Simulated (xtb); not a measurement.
xtb input (GFN2-xTB):

```bash
xtb mol.xyz --gfn 2 --sp --chrg 0 --uhf 0
```
mol.xyz:
```
4

O     -0.00091616    -0.01015443     0.67280603
C      0.00071614     0.00793741    -0.52591197
H     -0.00265489     0.95544190    -1.09932737
H      0.00568738    -0.92183092    -1.12764904
```

Output:

```
           -------------------------------------------------
          |                Calculation Setup                |
           -------------------------------------------------

           -------------------------------------------------
          |                 G F N 2 - x T B                 |
           -------------------------------------------------

        Reference                      10.1021/acs.jctc.8b01176
      * Hamiltonian:
        H0-scaling (s, p, d)           1.850000    2.230000    2.230000
        zeta-weighting                 0.500000
      * Dispersion:
        s8                             2.700000
        a1                             0.520000
        a2                             5.000000
        s9                             5.000000
      * Repulsion:
        kExp                           1.500000    1.000000
        rExp                           1.000000
      * Coulomb:
        alpha                          2.000000
        third order                    shell-resolved
        anisotropic                    true
        a3                             3.000000
        a5                             4.000000
        cn-shift                       1.200000
        cn-exp                         4.000000
        max-rad                        5.000000

          ...................................................
          :                      SETUP                      :
          :.................................................:
          :  # basis functions                  10          :
          :  # atomic orbitals                  10          :
          :  # shells                            6          :
          :  # electrons                        12          :
          :  max. iterations                   250          :
          :  Hamiltonian                  GFN2-xTB          :
          :  restarted?                      false          :
          :  GBSA solvation                  false          :
          :  PC potential                    false          :
          :  electronic temp.          300.0000000     K    :
          :  accuracy                    1.0000000          :
          :  -> integral cutoff          0.2500000E+02      :
          :  -> integral neglect         0.1000000E-07      :
          :  -> SCF convergence          0.1000000E-05 Eh   :
          :  -> wf. convergence          0.1000000E-03 e    :
          :  Broyden damping             0.4000000          :
          :  net charge                          0          :
          :  unpaired electrons                  0          :
          ...................................................

 iter      E             dE          RMSdq      gap      omega  full diag
   1     -7.2185983 -0.721860E+01  0.740E+00    4.29       0.0  T
   2     -7.2398221 -0.212238E-01  0.362E+00    3.45       1.0  T
   3     -7.2404125 -0.590495E-03  0.257E+00    3.80       1.0  T
   4     -7.2444858 -0.407323E-02  0.198E-01    3.55       1.0  T
   5     -7.2445290 -0.432203E-04  0.952E-02    3.59       1.0  T
   6     -7.2445303 -0.128488E-05  0.627E-02    3.57       1.0  T
   7     -7.2445428 -0.125708E-04  0.317E-03    3.58      15.8  T
   8     -7.2445428  0.194879E-07  0.305E-03    3.58      16.4  T
   9     -7.2445428 -0.211853E-07  0.645E-05    3.58     775.2  T
  10     -7.2445428 -0.899014E-11  0.129E-05    3.58    3881.3  T

   *** convergence criteria satisfied after 10 iterations ***

         #    Occupation            Energy/Eh            Energy/eV
      -------------------------------------------------------------
         1        2.0000           -0.7375559             -20.0699
         2        2.0000           -0.6333211             -17.2335
         3        2.0000           -0.5845302             -15.9059
         4        2.0000           -0.5559335             -15.1277
         5        2.0000           -0.5426266             -14.7656
         6        2.0000           -0.4243828             -11.5480 (HOMO)
         7                         -0.2928329              -7.9684 (LUMO)
         8                          0.0733692               1.9965
         9                          0.2152029               5.8560
        10                          0.5565192              15.1437
      -------------------------------------------------------------
                  HL-Gap            0.1315499 Eh            3.5797 eV
             Fermi-level           -0.3586078 Eh           -9.7582 eV

 SCC (total)                   0 d,  0 h,  0 min,  0.003 sec
 SCC setup                      ...        0 min,  0.000 sec (  4.189%)
 Dispersion                     ...        0 min,  0.000 sec (  1.721%)
 classical contributions        ...        0 min,  0.000 sec (  0.634%)
 integral evaluation            ...        0 min,  0.000 sec ( 12.108%)
 iterations                     ...        0 min,  0.002 sec ( 55.994%)
 molecular gradient             ...        0 min,  0.001 sec ( 19.662%)
 printout                       ...        0 min,  0.000 sec (  5.070%)

         :::::::::::::::::::::::::::::::::::::::::::::::::::::
         ::                     SUMMARY                     ::
         :::::::::::::::::::::::::::::::::::::::::::::::::::::
         :: total energy              -7.175500561125 Eh    ::
         :: gradient norm              0.015197711082 Eh/a0 ::
         :: HOMO-LUMO gap              3.579656180516 eV    ::
         ::.................................................::
         :: SCC energy                -7.244542845514 Eh    ::
         :: -> isotropic ES            0.016930696678 Eh    ::
         :: -> anisotropic ES          0.001224819013 Eh    ::
         :: -> anisotropic XC          0.002739190039 Eh    ::
         :: -> dispersion             -0.000685028893 Eh    ::
         :: repulsion energy           0.069042284389 Eh    ::
         :: add. restraining           0.000000000000 Eh    ::
         :: total charge              -0.000000000000 e     ::
         :::::::::::::::::::::::::::::::::::::::::::::::::::::

           -------------------------------------------------
          |                Property Printout                |
           -------------------------------------------------

    * Orbital Energies and Occupations

         #    Occupation            Energy/Eh            Energy/eV
      -------------------------------------------------------------
         1        2.0000           -0.7375559             -20.0699
         2        2.0000           -0.6333211             -17.2335
         3        2.0000           -0.5845302             -15.9059
         4        2.0000           -0.5559335             -15.1277
         5        2.0000           -0.5426266             -14.7656
         6        2.0000           -0.4243828             -11.5480 (HOMO)
         7                         -0.2928329              -7.9684 (LUMO)
         8                          0.0733692               1.9965
         9                          0.2152029               5.8560
        10                          0.5565192              15.1437
      -------------------------------------------------------------
                  HL-Gap            0.1315499 Eh            3.5797 eV
             Fermi-level           -0.3586078 Eh           -9.7582 eV

     #   Z          covCN         q      C6AA      α(0)
     1   8 O        0.856    -0.271    19.267     5.885
     2   6 C        2.700     0.181    24.110     8.037
     3   1 H        0.922     0.045     2.383     2.414
     4   1 H        0.922     0.045     2.383     2.414

 Mol. C6AA /au·bohr⁶  :        152.234069
 Mol. C8AA /au·bohr⁸  :       3208.510901
 Mol. α(0) /au        :         18.749585

Wiberg/Mayer (AO) data.
largest (>0.10) Wiberg bond orders for each atom
Note: The following floating-point exceptions are signalling: IEEE_DENORMAL
normal termination of xtb

 ---------------------------------------------------------------------------
     #   Z sym  total        # sym  WBO       # sym  WBO       # sym  WBO
 ---------------------------------------------------------------------------
     1   8 O    2.112 --     2 C    2.015
     2   6 C    3.902 --     1 O    2.015     3 H    0.944     4 H    0.944
     3   1 H    0.998 --     2 C    0.944
     4   1 H    0.998 --     2 C    0.944
 ---------------------------------------------------------------------------

Topologies differ in total number of bonds
Writing topology from bond orders to xtbtopo.mol

molecular dipole:
                 x           y           z       tot (Debye)
 q only:        0.001       0.011      -0.714
   full:        0.001       0.014      -0.930       2.363
molecular quadrupole (traceless):
                xx          xy          yy          xz          yz          zz
 q only:       -0.212      -0.002       0.214      -0.000       0.003      -0.002
  q+dip:       -0.624      -0.008       1.066      -0.000       0.023      -0.442
   full:        0.445       0.000       0.396       0.002       0.019      -0.841

           -------------------------------------------------
          | TOTAL ENERGY               -7.175500561125 Eh   |
          | GRADIENT NORM               0.015197711082 Eh/α |
          | HOMO-LUMO GAP               3.579656180516 eV   |
           -------------------------------------------------

------------------------------------------------------------------------
------------------------------------------------------------------------
 total:
 SCF:
```
